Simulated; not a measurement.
# Ionisation of Mg²⁺: one atom, several choices of functional

Aim: the ionisation energy of Mg²⁺ ([Ne]) to Mg³⁺ ([He] 2s2 2p5) for each choice of functional, and which comes nearest the tabulated value.

Program: a radial shooting solver on a logarithmic mesh, Libxc functionals. Level of theory: non-relativistic Kohn-Sham, spin-polarised, spherical densities, point nucleus; open shells are filled with parallel spins first. These are calculated values, not measurements, unless marked.

**1. Starting point**

| Item | Value |
| --- | --- |
| element | magnesium (Z = 12) |
| charge | +2 |
| electrons | 10 |
| configuration | [Ne] |
| ion | Mg³⁺, [He] 2s2 2p5 |
| choices | BLYP; exchange-only PBE; SOGGA; LDA (Slater exchange, Perdew-Wang correlation); B86b exchange with PBE correlation; exchange-only LDA; Tao-Mo meta-GGA; TASK exchange with Perdew-Wang LDA correlation; OLYP; r2SCAN; XLYP; Wu-Cohen GGA |

Outer shells as boxes (Hund's rule):

Mg²⁺
```
[He] core
2s [↑↓]
2p [↑↓][↑↓][↑↓]
```

Mg³⁺
```
[He] core
2s [↑↓]
2p [↑↓][↑↓][↑ ]
```

**2. BLYP: Mg²⁺**

Input:

```text
Z 12
configuration [Ne]
relativity non-relativistic
functional b88,lyp
spin polarised
nucleus point
```

**3. BLYP: Mg³⁺**

Input:

```text
Z 12
configuration [He] 2s2 2p5
relativity non-relativistic
functional b88,lyp
spin polarised
nucleus point
```

**4. exchange-only PBE: Mg²⁺**

Input:

```text
Z 12
configuration [Ne]
relativity non-relativistic
functional pbe,
spin polarised
nucleus point
```

**5. exchange-only PBE: Mg³⁺**

Input:

```text
Z 12
configuration [He] 2s2 2p5
relativity non-relativistic
functional pbe,
spin polarised
nucleus point
```

**6. SOGGA: Mg²⁺**

Input:

```text
Z 12
configuration [Ne]
relativity non-relativistic
functional sogga,pbe
spin polarised
nucleus point
```

**7. SOGGA: Mg³⁺**

Input:

```text
Z 12
configuration [He] 2s2 2p5
relativity non-relativistic
functional sogga,pbe
spin polarised
nucleus point
```

**8. LDA (Slater exchange, Perdew-Wang correlation): Mg²⁺**

Input:

```text
Z 12
configuration [Ne]
relativity non-relativistic
functional lda,pw
spin polarised
nucleus point
```

**9. LDA (Slater exchange, Perdew-Wang correlation): Mg³⁺**

Input:

```text
Z 12
configuration [He] 2s2 2p5
relativity non-relativistic
functional lda,pw
spin polarised
nucleus point
```

**10. B86b exchange with PBE correlation: Mg²⁺**

Input:

```text
Z 12
configuration [Ne]
relativity non-relativistic
functional b86_mgc,pbe
spin polarised
nucleus point
```

**11. B86b exchange with PBE correlation: Mg³⁺**

Input:

```text
Z 12
configuration [He] 2s2 2p5
relativity non-relativistic
functional b86_mgc,pbe
spin polarised
nucleus point
```

**12. exchange-only LDA: Mg²⁺**

Input:

```text
Z 12
configuration [Ne]
relativity non-relativistic
functional lda,
spin polarised
nucleus point
```

**13. exchange-only LDA: Mg³⁺**

Input:

```text
Z 12
configuration [He] 2s2 2p5
relativity non-relativistic
functional lda,
spin polarised
nucleus point
```

**14. Tao-Mo meta-GGA: Mg²⁺**

Input:

```text
Z 12
configuration [Ne]
relativity non-relativistic
functional tm,tm
spin polarised
nucleus point
```

**15. Tao-Mo meta-GGA: Mg³⁺**

Input:

```text
Z 12
configuration [He] 2s2 2p5
relativity non-relativistic
functional tm,tm
spin polarised
nucleus point
```

**16. TASK exchange with Perdew-Wang LDA correlation: Mg²⁺**

Input:

```text
Z 12
configuration [Ne]
relativity non-relativistic
functional task,pw
spin polarised
nucleus point
```

**17. TASK exchange with Perdew-Wang LDA correlation: Mg³⁺**

Input:

```text
Z 12
configuration [He] 2s2 2p5
relativity non-relativistic
functional task,pw
spin polarised
nucleus point
```

**18. OLYP: Mg²⁺**

Input:

```text
Z 12
configuration [Ne]
relativity non-relativistic
functional optx,lyp
spin polarised
nucleus point
```

**19. OLYP: Mg³⁺**

Input:

```text
Z 12
configuration [He] 2s2 2p5
relativity non-relativistic
functional optx,lyp
spin polarised
nucleus point
```

**20. r2SCAN: Mg²⁺**

Input:

```text
Z 12
configuration [Ne]
relativity non-relativistic
functional r2scan,r2scan
spin polarised
nucleus point
```

**21. r2SCAN: Mg³⁺**

Input:

```text
Z 12
configuration [He] 2s2 2p5
relativity non-relativistic
functional r2scan,r2scan
spin polarised
nucleus point
```

**22. XLYP: Mg²⁺**

Input:

```text
Z 12
configuration [Ne]
relativity non-relativistic
functional xlyp
spin polarised
nucleus point
```

**23. XLYP: Mg³⁺**

Input:

```text
Z 12
configuration [He] 2s2 2p5
relativity non-relativistic
functional xlyp
spin polarised
nucleus point
```

**24. Wu-Cohen GGA: Mg²⁺**

Input:

```text
Z 12
configuration [Ne]
relativity non-relativistic
functional wc,pbe
spin polarised
nucleus point
```

**25. Wu-Cohen GGA: Mg³⁺**

Input:

```text
Z 12
configuration [He] 2s2 2p5
relativity non-relativistic
functional wc,pbe
spin polarised
nucleus point
```

What does the calculation give? Wanted: for each run, functional; E(Mg²⁺); Δ-SCF; −ε(HOMO); <r> HOMO; error.

**Answer**, as computed:

```tsv
functional	E(Mg²⁺) (hartree)	Δ-SCF (eV)	−ε(HOMO) (eV)	<r> HOMO (bohr)	error (eV)
BLYP	-199.24478	80.524	66.751	0.6843	+0.38
exchange-only PBE	-198.73829	79.170	65.474	0.6858	-0.97
SOGGA	-198.60719	80.191	66.443	0.6844	+0.05
LDA (Slater exchange, Perdew-Wang correlation)	-198.28733	80.624	66.851	0.6843	+0.48
B86b exchange with PBE correlation	-199.21728	80.572	66.784	0.6838	+0.43
exchange-only LDA	-197.47052	78.568	64.929	0.6865	-1.58
Tao-Mo meta-GGA	-199.17563	80.468	66.767	0.6845	+0.32
TASK exchange with Perdew-Wang LDA correlation	-199.25373	82.341	68.901	0.6788	+2.20
OLYP	-199.24280	80.714	67.022	0.6830	+0.57
r2SCAN	-199.22142	81.532	68.013	0.6817	+1.39
XLYP	-199.32831	80.594	66.817	0.6845	+0.45
Wu-Cohen GGA	-198.92631	80.506	66.722	0.6835	+0.36
```

In words: The NIST Atomic Spectra Database lists 80.144 eV (measured). The smallest miss is that of SOGGA (+0.05 eV), the largest that of TASK exchange with Perdew-Wang LDA correlation (+2.20 eV). The ionisation energies span 3.77 eV, the total energies of Mg²⁺ 50.6 eV: most of the change in the total cancels in the difference. Open shells are spherical and high-spin; term and fine-structure splittings are not resolved.

**Sources of the measured values.**

NIST Atomic Spectra Database reports: ionisation energy of Mg²⁺ 80.1436 eV.

Run times: 24 timed runs behind this took 0.08 to 0.12 s of wall time each (median 0.1 s), on one thread (processor not recorded).
